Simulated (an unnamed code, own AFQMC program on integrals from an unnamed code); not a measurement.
**O2+ (quartet): quantum Monte Carlo beside coupled cluster, cc-pVDZ**

How near does AFQMC come to the top of the ladder for O2+ (quartet)?

Computed with the unnamed code, Gaussian basis, and an in-house AFQMC program on its integrals; all values are calculated. Level: cc-pVDZ, frozen cores.

Plan: PBE (unrestricted); r2SCAN (unrestricted); PBE0 (unrestricted); B3LYP (unrestricted); wB97M-V (unrestricted); B2PLYP (unrestricted); CCSD(T) on UHF; CCSDT(Q) on UHF; CCSD(T) on UHF; CCSD(T) on UHF; Phaseless AFQMC, CISD trial on UHF; Phaseless AFQMC, single-determinant trial on UHF; Free-projection AFQMC, CISD trial on UHF; Free-projection AFQMC, CISD trial on UHF; Free-projection AFQMC, CISD trial on UHF; Phaseless AFQMC, single-determinant trial on UHF.

## 1. The geometry

The geometry is a PBE0/def2-TZVP stationary point (not a proven minimum).

2 atoms, charge 1, spin multiplicity 4.

Atoms are counted from 1 here; the program's logs count them from 0.

Bond lengths: O1–O2 1.346 Å.

## 2. PBE (unrestricted)

Input file in.yaml:

```yaml
crystal:
  periodic: [false, false, false]
  atoms:
    - {symbol: O, position_ang: [0.000000, 0.000000, 0.000000]}
    - {symbol: O, position_ang: [0.000000, 0.000000, 1.345600]}
basis:
  gaussian: {orbitals: cc-pVDZ}
total_charge: 1
magnetization: {spin_polarized: true, initial_magnetization: 3}
hamiltonian: {xc: {name: PBE}}
output: {orbitals: {seedname: orbitals}}
```

Run with:

```sh
$ dft run in.yaml --threads 1 --pin off --events-out ev --progress --plain --max-ram 1843MiB
```

The program printed:

```text
Functional definition: PBE
  name "PBE"
  cite "Perdew, Burke & Ernzerhof, Phys. Rev. Lett. 77, 3865 (1996) doi:10.1103/PhysRevLett.77.3865"
  parent pbe
  parameter kappa = 0.804
  parameter beta = 0.06672455060314922
  exchange = pbe_x(kappa = kappa, mu = beta*pi^2/3)
  correlation = pbe_c(beta = beta)
270 factors; their error is unknown
mean field evaluation 1: about -4069.5537 eV, gradient 1.9e1 eV
mean field evaluation 2: about -4070.3276 eV, gradient 1.3e1 eV
mean field evaluation 4: about -4070.9173 eV, gradient 2.4e-1 eV
mean field evaluation 8: about -4070.8906 eV, gradient 2.1e-3 eV
mean field evaluation 16: about -4070.8906 eV, gradient 5.8e-2 eV
mean field -4070.89061698 eV, -149.6024708254 hartree, gradient 7.6e-6 eV, S^2 3.754790; 1 other end points of the search recorded, 0 dependent functions left out
reference -4070.89062731 eV, -149.6024712048 hartree; 9, 6 occupied and 19, 22 virtual orbitals, 270 factors
Total energy: -4070.89062731 eV, -149.6024712048 hartree
```

Wall time 0.42 s (1 thread of Arm Neoverse V2, shared host).

From the report: ⟨S²⟩ of the determinant 3.755 (pure quartet: 3.75).

## 3. r2SCAN (unrestricted)

in.yaml, as its differences from that of step 2:

```diff
@@ -9,3 +9,2 @@
 magnetization: {spin_polarized: true, initial_magnetization: 3}
-hamiltonian: {xc: {name: PBE}}
-output: {orbitals: {seedname: orbitals}}
+hamiltonian: {xc: {name: r2SCAN}}
```

Same command.

The program printed:

```text
Functional definition: r2SCAN
  name "r2SCAN"
  cite "Furness, Kaplan, Ning, Perdew & Sun, J. Phys. Chem. Lett. 11, 8208 (2020) doi:10.1021/acs.jpclett.0c02405"
  cite "Furness, Kaplan, Ning, Perdew & Sun, J. Phys. Chem. Lett. 11, 9248 (2020) doi:10.1021/acs.jpclett.0c03077"
  parent r2scan
  parameter k0 = 0.174
  parameter k1 = 0.065
  parameter a1 = 4.9479
  exchange = r2scan_x(k0 = k0, k1 = k1, a1 = a1)
  correlation = r2scan_c
270 factors; their error is unknown
mean field evaluation 1: about -4072.1311 eV, gradient 1.7e1 eV
mean field evaluation 2: about -4072.8660 eV, gradient 8.4e0 eV
mean field evaluation 4: about -4073.1270 eV, gradient 2.5e-1 eV
mean field evaluation 8: about -4073.1025 eV, gradient 1.4e-3 eV
mean field evaluation 16: about -4073.1025 eV, gradient 9.6e-2 eV
mean field -4073.10251664 eV, -149.6837566383 hartree, gradient 1.2e-5 eV, S^2 3.760734; 1 other end points of the search recorded, 0 dependent functions left out
reference -4073.10251833 eV, -149.6837567005 hartree; 9, 6 occupied and 19, 22 virtual orbitals, 270 factors
Total energy: -4073.10251833 eV, -149.6837567005 hartree
```

It took 1.1 s on 1 thread of Arm Neoverse V2, shared host.

From the report: ⟨S²⟩ of the determinant 3.761 (pure quartet: 3.75).

## 4. PBE0 (unrestricted)

in.yaml, as its differences from that of step 3:

```diff
@@ -9,2 +9,3 @@
 magnetization: {spin_polarized: true, initial_magnetization: 3}
-hamiltonian: {xc: {name: r2SCAN}}
+hamiltonian: {xc: {name: PBE0}}
+output: {orbitals: {seedname: orbitals}}
```

The command is unchanged.

The program printed:

```text
Functional definition: PBE0
  name "PBE0"
  cite "Adamo & Barone, J. Chem. Phys. 110, 6158 (1999) doi:10.1063/1.478522"
  cite "Perdew, Burke & Ernzerhof, Phys. Rev. Lett. 77, 3865 (1996) doi:10.1103/PhysRevLett.77.3865"
  parent pbe
  parameter a = 0.25
  parameter kappa = 0.804
  parameter beta = 0.06672455060314922
  exchange = (1 - a)*pbe_x(kappa = kappa, mu = beta*pi^2/3) + a*exact_x
  correlation = pbe_c(beta = beta)
263 factors; integrals over basis functions are off by at most 2.1e-4 eV
mean field evaluation 1: about -4069.9068 eV, gradient 1.4e1 eV
mean field evaluation 2: about -4070.4860 eV, gradient 6.2e0 eV
mean field evaluation 4: about -4070.6292 eV, gradient 1.8e-1 eV
mean field evaluation 8: about -4070.6269 eV, gradient 1.1e-3 eV
mean field -4070.62687476 eV, -149.5927784773 hartree, gradient 5.4e-6 eV, S^2 3.758540; 0 other end points of the search recorded, 0 dependent functions left out
reference -4070.62688250 eV, -149.5927787617 hartree; 9, 6 occupied and 19, 22 virtual orbitals, 263 factors
Total energy: -4070.62688250 eV, -149.5927787617 hartree
```

Wall time 0.36 s (1 thread of Arm Neoverse V2, shared host).

From the report: ⟨S²⟩ of the determinant 3.759 (pure quartet: 3.75).

## 5. B3LYP (unrestricted)

in.yaml, as its differences from that of step 4:

```diff
@@ -9,3 +9,2 @@
 magnetization: {spin_polarized: true, initial_magnetization: 3}
-hamiltonian: {xc: {name: PBE0}}
-output: {orbitals: {seedname: orbitals}}
+hamiltonian: {xc: {name: B3LYP}}
```

The command is unchanged.

The program printed:

```text
Functional definition: B3LYP
  name "B3LYP"
  cite "Stephens, Devlin, Chabalowski & Frisch, J. Phys. Chem. 98, 11623 (1994) doi:10.1021/j100096a001"
  cite "Becke, Phys. Rev. A 38, 3098 (1988) doi:10.1103/PhysRevA.38.3098"
  cite "Lee, Yang & Parr, Phys. Rev. B 37, 785 (1988) doi:10.1103/PhysRevB.37.785"
  cite "Vosko, Wilk & Nusair, Can. J. Phys. 58, 1200 (1980) doi:10.1139/p80-159"
  parameter a0 = 0.2
  parameter ax = 0.72
  parameter ac = 0.81
  exchange = (1 - a0 - ax)*slater_x + ax*b88_x + a0*exact_x
  correlation = (1 - ac)*vwn_rpa_c + ac*lyp_c
263 factors; integrals over basis functions are off by at most 2.1e-4 eV
mean field evaluation 1: about -4073.7930 eV, gradient 1.6e1 eV
mean field evaluation 2: about -4074.4644 eV, gradient 8.2e0 eV
mean field evaluation 4: about -4074.7097 eV, gradient 1.8e-1 eV
mean field evaluation 8: about -4074.7072 eV, gradient 9.3e-4 eV
mean field -4074.70722585 eV, -149.7427286142 hartree, gradient 3.4e-6 eV, S^2 3.757530; 0 other end points of the search recorded, 0 dependent functions left out
reference -4074.70732995 eV, -149.7427324398 hartree; 9, 6 occupied and 19, 22 virtual orbitals, 263 factors
Total energy: -4074.70732995 eV, -149.7427324398 hartree
```

It took 0.36 s on 1 thread of Arm Neoverse V2, shared host.

From the report: ⟨S²⟩ of the determinant 3.758 (pure quartet: 3.75).

## 6. wB97M-V (unrestricted)

in.yaml, as its differences from that of step 5:

```diff
@@ -9,2 +9,3 @@
 magnetization: {spin_polarized: true, initial_magnetization: 3}
-hamiltonian: {xc: {name: B3LYP}}
+hamiltonian: {xc: {name: wB97M-V}}
+output: {orbitals: {seedname: orbitals}}
```

Same command.

The program printed:

```text
Functional definition: wB97M-V
  name "wB97M-V"
  cite "Mardirossian & Head-Gordon, J. Chem. Phys. 144, 214110 (2016) doi:10.1063/1.4952647"
  cite "Becke, J. Chem. Phys. 107, 8554 (1997) doi:10.1063/1.475007"
  cite "Vydrov & Van Voorhis, J. Chem. Phys. 133, 244103 (2010) doi:10.1063/1.3521275"
  # Of w^i u^j: cxij and so on, Table III.
  parameter omega = 0.3/bohr
  parameter cx = 0.15
  parameter cx01 = 1.007
  parameter cx10 = 0.259
  parameter css00 = 0.443
  parameter css04 = -1.437
  parameter css10 = -4.535
  parameter css20 = -3.390
  parameter css43 = 4.278
  parameter cos00 = 1.000
  parameter cos10 = 1.358
  parameter cos20 = 2.924
  parameter cos21 = -8.812
  parameter cos60 = -1.390
  parameter cos61 = 9.142
  parameter b = 6.0
  parameter c = 0.01
  gx(w, u) = 1 - cx + cx01*u + cx10*w
  gss(w, u) = css00 + css04*u^4 + css10*w + css20*w^2 + css43*w^4*u^3
  gos(w, u) = cos00 + cos10*w + (cos20 + cos21*u)*w^2 + (cos60 + cos61*u)*w^6
  exchange = spin_sum(e_x_unif_sr(omega)*gx(b97_w, b97_u_x)) + cx*exact_x_sr(omega) + exact_x_lr(omega)
  correlation = spin_sum(e_c_pw_mod_same_spin*gss(b97_w, b97_u_same))
      + integral(e_c_pw_mod_opposite_spin*gos(b97_w_opposite, b97_u_opposite)) + vv10(b, c)
263 factors; integrals over basis functions are off by at most 2.1e-4 eV
50 factors; integrals over basis functions are off by at most 1.0e-4 eV
mean field evaluation 1: about -4073.2230 eV, gradient 1.2e1 eV
mean field evaluation 2: about -4073.6506 eV, gradient 3.0e0 eV
mean field evaluation 4: about -4073.6835 eV, gradient 1.3e-1 eV
mean field evaluation 8: about -4073.6804 eV, gradient 2.6e-3 eV
mean field -4073.68036844 eV, -149.7049923005 hartree, gradient 2.6e-5 eV, S^2 3.757006; 0 other end points of the search recorded, 0 dependent functions left out
reference -4073.68037704 eV, -149.7049926165 hartree; 9, 6 occupied and 19, 22 virtual orbitals, 263 factors
Total energy: -4073.68037704 eV, -149.7049926165 hartree
```

Wall time 1.1 s (1 thread of Arm Neoverse V2, shared host).

From the report: ⟨S²⟩ of the determinant 3.757 (pure quartet: 3.75).

## 7. B2PLYP (unrestricted)

in.yaml, as its differences from that of step 6:

```diff
@@ -9,3 +9,3 @@
 magnetization: {spin_polarized: true, initial_magnetization: 3}
-hamiltonian: {xc: {name: wB97M-V}}
-output: {orbitals: {seedname: orbitals}}
+hamiltonian: {xc: {name: B2PLYP}}
+correlation: {electrons: outside_noble_gas}
```

Launched as before.

The program printed:

```text
Functional definition: B2PLYP
  name "B2PLYP"
  cite "Grimme, J. Chem. Phys. 124, 034108 (2006) doi:10.1063/1.2148954"
  cite "Becke, Phys. Rev. A 38, 3098 (1988) doi:10.1103/PhysRevA.38.3098"
  cite "Lee, Yang & Parr, Phys. Rev. B 37, 785 (1988) doi:10.1103/PhysRevB.37.785"
  parameter a = 0.53
  parameter c = 0.27
  exchange = (1 - a)*b88_x + a*exact_x
  correlation = (1 - c)*lyp_c + c*(mp2_os + mp2_ss)
263 factors; integrals over basis functions are off by at most 2.1e-4 eV
mean field evaluation 1: about -4068.6046 eV, gradient 1.1e1 eV
mean field evaluation 2: about -4068.6035 eV, gradient 1.1e1 eV
mean field evaluation 4: about -4069.0575 eV, gradient 7.1e-1 eV
mean field evaluation 8: about -4069.0607 eV, gradient 3.6e-3 eV
mean field evaluation 16: about -4069.0607 eV, gradient 1.7e-6 eV
mean field -4069.06071839 eV, -149.5352232925 hartree, gradient 1.7e-6 eV, S^2 3.765110; 0 other end points of the search recorded, 0 dependent functions left out
2 core orbitals not correlated: weight in the atoms' cores, before any rotation towards them, 1.000 or more for the frozen orbitals, at most 0.000 for the correlated occupied ones
reference -4069.06078531 eV, -149.5352257517 hartree; 7, 4 occupied and 19, 22 virtual orbitals, 263 factors
second order -9.59004956 eV of doubles, -0.00000000 eV of singles
Total energy: -4071.65009869 eV, -149.6303812633 hartree
```

It took 0.42 s on 1 thread of Arm Neoverse V2, shared host.

From the report: ⟨S²⟩ of the determinant 3.765 (pure quartet: 3.75).

## 8. CCSD(T) on UHF

in.yaml, as its differences from that of step 7:

```diff
@@ -9,3 +9,2 @@
 magnetization: {spin_polarized: true, initial_magnetization: 3}
-hamiltonian: {xc: {name: B2PLYP}}
-correlation: {electrons: outside_noble_gas}
+correlation: {method: ccsd_t, electrons: outside_noble_gas, hamiltonian_folder: ham}
```

The command is unchanged.

The program printed:

```text
Functional definition: HF
  name "HF"
  cite "Fock, Z. Phys. 61, 126 (1930) doi:10.1007/BF01340294"
  parent pbe
  exchange = exact_x
  correlation = 0
263 factors; integrals over basis functions are off by at most 2.1e-4 eV
mean field evaluation 1: about -4056.8226 eV, gradient 1.2e1 eV
mean field evaluation 2: about -4056.8252 eV, gradient 1.2e1 eV
mean field evaluation 4: about -4057.3556 eV, gradient 9.9e-1 eV
mean field evaluation 8: about -4057.3651 eV, gradient 2.5e-5 eV
mean field evaluation 16: about -4057.3873 eV, gradient 1.4e-3 eV
mean field evaluation 32: about -4057.3651 eV, gradient 3.9e-6 eV
mean field evaluation 64: about -4057.3651 eV, gradient 4.8e-7 eV
mean field evaluation 96: about -4054.6911 eV, gradient 1.7e-3 eV
mean field evaluation 128: about -4057.3651 eV, gradient 1.0e-3 eV
mean field -4057.38729128 eV, -149.1062327586 hartree, gradient 9.8e-6 eV, S^2 3.785705; 9 other end points of the search recorded, 0 dependent functions left out
determinant -4057.38729128 eV, -149.1062327586 hartree, with singles and doubles -4065.61657146 eV, -149.4086532274 hartree
determinant -4057.36509394 eV, -149.1054170213 hartree, with singles and doubles -4065.61838039 eV, -149.4087197041 hartree
determinant -4054.69110912 eV, -149.0071498916 hartree, with singles and doubles -4063.31214020 eV, -149.3239669403 hartree
determinant -4054.14851715 eV, -148.9872100045 hartree, with singles and doubles -4063.34282104 eV, -149.3250944407 hartree
determinant -4057.38729128 eV, -149.1062327586 hartree, with singles and doubles -4065.61631464 eV, -149.4086437893 hartree
determinant -4057.36509394 eV, -149.1054170213 hartree, with singles and doubles -4065.61918006 eV, -149.4087490915 hartree
2 core orbitals not correlated: weight in the atoms' cores, before any rotation towards them, 1.000 or more for the frozen orbitals, at most 0.000 for the correlated occupied ones
reference -4057.36509394 eV, -149.1054170213 hartree; 7, 4 occupied and 19, 22 virtual orbitals, 263 factors
second order -7.64244712 eV of doubles, -0.00000000 eV of singles
cycle   1  -7.89730271 eV  change   -4.4e-1 eV  update   6.0e-2
cycle   2  -8.19557948 eV  change   -3.0e-1 eV  update   2.2e-2
cycle   3  -8.24537347 eV  change   -5.0e-2 eV  update   9.6e-3
cycle   4  -8.24853846 eV  change   -3.2e-3 eV  update   4.4e-3
cycle   5  -8.25328717 eV  change   -4.7e-3 eV  update   2.1e-3
cycle   6  -8.25411404 eV  change   -8.3e-4 eV  update   7.3e-4
cycle   7  -8.25414881 eV  change   -3.5e-5 eV  update   2.4e-4
cycle   8  -8.25406887 eV  change    8.0e-5 eV  update   8.0e-5
cycle   9  -8.25407841 eV  change   -9.5e-6 eV  update   2.5e-5
cycle  10  -8.25408606 eV  change   -7.6e-6 eV  update   7.5e-6
perturbative correction -0.23891196 eV, -0.0087798526 hartree
WARN: these amplitudes may be one of several solutions (largest doubles amplitude 0.11, level shift 1.17 eV)
Total energy: -4065.85809195 eV, -149.4175289417 hartree
```

Wall time 0.99 s (1 thread of Arm Neoverse V2, shared host).

From the report: ⟨S²⟩ of the determinant 3.782 (pure quartet: 3.75); correlation -8.4930 eV; T1 0.015; largest double amplitude 0.11. The report flags that the cluster equations may have other roots.

This run also writes the integrals to the folder ham.

## 9. CCSDT(Q) on UHF

in.yaml, as its differences from that of step 8:

```diff
@@ -9,2 +9,2 @@
 magnetization: {spin_polarized: true, initial_magnetization: 3}
-correlation: {method: ccsd_t, electrons: outside_noble_gas, hamiltonian_folder: ham}
+correlation: {method: ccsdt_q, electrons: outside_noble_gas}
```

Launched as before.

The program printed:

```text
Functional definition: HF
  name "HF"
  cite "Fock, Z. Phys. 61, 126 (1930) doi:10.1007/BF01340294"
  parent pbe
  exchange = exact_x
  correlation = 0
429 factors; integrals over basis functions are off by at most 1.8e-7 eV
mean field evaluation 1: about -4056.8226 eV, gradient 1.2e1 eV
mean field evaluation 2: about -4056.8252 eV, gradient 1.2e1 eV
mean field evaluation 4: about -4057.3556 eV, gradient 9.9e-1 eV
mean field evaluation 8: about -4057.3651 eV, gradient 2.5e-5 eV
mean field evaluation 16: about -4057.3873 eV, gradient 1.4e-3 eV
mean field evaluation 32: about -4057.3651 eV, gradient 3.9e-6 eV
mean field evaluation 64: about -4057.3651 eV, gradient 6.9e-7 eV
mean field evaluation 96: about -4054.6911 eV, gradient 1.7e-3 eV
mean field evaluation 128: about -4057.3651 eV, gradient 1.0e-3 eV
mean field -4057.38730648 eV, -149.1062333171 hartree, gradient 9.7e-6 eV, S^2 3.785705; 9 other end points of the search recorded, 0 dependent functions left out
determinant -4057.38730648 eV, -149.1062333171 hartree, with singles and doubles -4065.61659142 eV, -149.4086539609 hartree
determinant -4057.36510913 eV, -149.1054175796 hartree, with singles and doubles -4065.61840031 eV, -149.4087204364 hartree
determinant -4054.69112821 eV, -149.0071505933 hartree, with singles and doubles -4063.31216341 eV, -149.3239677935 hartree
determinant -4054.14853785 eV, -148.9872107656 hartree, with singles and doubles -4063.34284461 eV, -149.3250953068 hartree
determinant -4057.38730648 eV, -149.1062333171 hartree, with singles and doubles -4065.61633401 eV, -149.4086445012 hartree
determinant -4057.36510913 eV, -149.1054175796 hartree, with singles and doubles -4065.61919961 eV, -149.4087498100 hartree
2 core orbitals not correlated: weight in the atoms' cores, before any rotation towards them, 1.000 or more for the frozen orbitals, at most 0.000 for the correlated occupied ones
reference -4057.36510913 eV, -149.1054175796 hartree; 7, 4 occupied and 19, 22 virtual orbitals, 429 factors
second order -7.64246182 eV of doubles, -0.00000000 eV of singles
cycle   1  -7.89730780 eV  change   -4.4e-1 eV  update   6.9e-2
cycle   2  -8.32605504 eV  change   -4.3e-1 eV  update   3.1e-2
cycle   3  -8.50504762 eV  change   -1.8e-1 eV  update   1.6e-2
cycle   4  -8.49959730 eV  change    5.5e-3 eV  update   6.8e-3
cycle   5  -8.51084980 eV  change   -1.1e-2 eV  update   4.3e-3
cycle   6  -8.52041143 eV  change   -9.6e-3 eV  update   2.6e-3
cycle   7  -8.51962081 eV  change    7.9e-4 eV  update   1.0e-3
cycle   8  -8.51987716 eV  change   -2.6e-4 eV  update   4.6e-4
cycle   9  -8.51988603 eV  change   -8.9e-6 eV  update   2.2e-4
cycle  10  -8.51990007 eV  change   -1.4e-5 eV  update   8.7e-5
cycle  11  -8.52000580 eV  change   -1.1e-4 eV  update   3.4e-5
cycle  12  -8.51997745 eV  change    2.8e-5 eV  update   1.4e-5
cycle  13  -8.51997334 eV  change    4.1e-6 eV  update   6.7e-6
cycle  14  -8.51996331 eV  change    1.0e-5 eV  update   2.8e-6
cycle  15  -8.51996141 eV  change    1.9e-6 eV  update   1.2e-6
cycle  16  -8.51996179 eV  change   -3.8e-7 eV  update   5.9e-7
perturbative correction -0.03770640 eV, -0.0013856846 hartree
WARN: these amplitudes may be one of several solutions (largest doubles amplitude 0.13, level shift 1.17 eV)
Total energy: -4065.92277732 eV, -149.4199060849 hartree
```

Wall time 6.5 s (1 thread of Arm Neoverse V2, shared host).

From the report: ⟨S²⟩ of the determinant 3.782 (pure quartet: 3.75); correlation -8.5577 eV; T1 0.014; largest double amplitude 0.13. The report flags that the cluster equations may have other roots.

## 10. CCSD(T) on UHF

Input file in.yaml:

```yaml
crystal:
  periodic: [false, false, false]
  atoms:
    - {symbol: O, position_ang: [0.000000, 0.000000, 0.000000]}
    - {symbol: O, position_ang: [0.000000, 0.000000, 1.345600]}
basis:
  gaussian: {orbitals: def2-TZVPP}
total_charge: 1
magnetization: {spin_polarized: true, initial_magnetization: 3}
correlation: {method: ccsd_t, electrons: outside_noble_gas}
```

The command is unchanged.

The program printed:

```text
Functional definition: HF
  name "HF"
  cite "Fock, Z. Phys. 61, 126 (1930) doi:10.1007/BF01340294"
  parent pbe
  exchange = exact_x
  correlation = 0
413 factors; integrals over basis functions are off by at most 1.3e-3 eV
mean field evaluation 1: about -4058.2620 eV, gradient 1.4e1 eV
mean field evaluation 2: about -4058.2679 eV, gradient 1.4e1 eV
mean field evaluation 4: about -4058.9434 eV, gradient 1.1e0 eV
mean field evaluation 8: about -4058.9545 eV, gradient 3.2e-5 eV
mean field evaluation 16: about -4058.9708 eV, gradient 4.7e-2 eV
mean field evaluation 32: about -4058.9545 eV, gradient 3.7e-3 eV
mean field evaluation 64: about -4058.9524 eV, gradient 5.1e-1 eV
mean field evaluation 96: about -4055.9601 eV, gradient 1.5e0 eV
mean field evaluation 128: about -4058.9545 eV, gradient 1.5e-3 eV
mean field -4058.97106638 eV, -149.1644354201 hartree, gradient 1.5e-6 eV, S^2 3.789835; 8 other end points of the search recorded, 0 dependent functions left out
determinant -4058.97106638 eV, -149.1644354201 hartree, with singles and doubles -4069.07792563 eV, -149.5358556469 hartree
determinant -4058.95451168 eV, -149.1638270459 hartree, with singles and doubles -4069.09809983 eV, -149.5365970350 hartree
determinant -4055.65103592 eV, -149.0424265512 hartree, with singles and doubles -4066.78323663 eV, -149.4515273814 hartree
determinant -4058.97106638 eV, -149.1644354201 hartree, with singles and doubles -4069.10007827 eV, -149.5366697412 hartree
determinant -4058.95451168 eV, -149.1638270459 hartree, with singles and doubles -4069.10465162 eV, -149.5368378088 hartree
determinant -4058.97106638 eV, -149.1644354201 hartree, with singles and doubles -4069.10104183 eV, -149.5367051513 hartree
determinant -4058.95451168 eV, -149.1638270459 hartree, with singles and doubles -4069.10606267 eV, -149.5368896638 hartree
2 core orbitals not correlated: weight in the atoms' cores, before any rotation towards them, 1.000 or more for the frozen orbitals, at most 0.000 for the correlated occupied ones
reference -4058.95451168 eV, -149.1638270459 hartree; 7, 4 occupied and 53, 56 virtual orbitals, 413 factors
second order -9.55860586 eV of doubles, -0.00000000 eV of singles
cycle   1  -9.75758888 eV  change   -2.7e-1 eV  update   6.7e-2
cycle   2  -10.08065650 eV  change   -3.2e-1 eV  update   2.3e-2
cycle   3  -10.14715291 eV  change   -6.6e-2 eV  update   1.1e-2
cycle   4  -10.14733325 eV  change   -1.8e-4 eV  update   3.9e-3
cycle   5  -10.15014016 eV  change   -2.8e-3 eV  update   1.9e-3
cycle   6  -10.15145571 eV  change   -1.3e-3 eV  update   7.9e-4
cycle   7  -10.15166172 eV  change   -2.1e-4 eV  update   2.5e-4
cycle   8  -10.15154831 eV  change    1.1e-4 eV  update   7.3e-5
cycle   9  -10.15153767 eV  change    1.1e-5 eV  update   2.4e-5
cycle  10  -10.15155108 eV  change   -1.3e-5 eV  update   8.2e-6
perturbative correction -0.39794603 eV, -0.0146242470 hartree
WARN: these amplitudes may be one of several solutions (largest doubles amplitude 0.10, level shift 0.41 eV)
Total energy: -4069.50400879 eV, -149.5515139141 hartree
```

Wall time 7 s (1 thread of Arm Neoverse V2, shared host).

From the report: ⟨S²⟩ of the determinant 3.788 (pure quartet: 3.75); correlation -10.5495 eV; T1 0.016; largest double amplitude 0.10. The report flags that the cluster equations may have other roots.

(Part 1 of 2 ends here.)
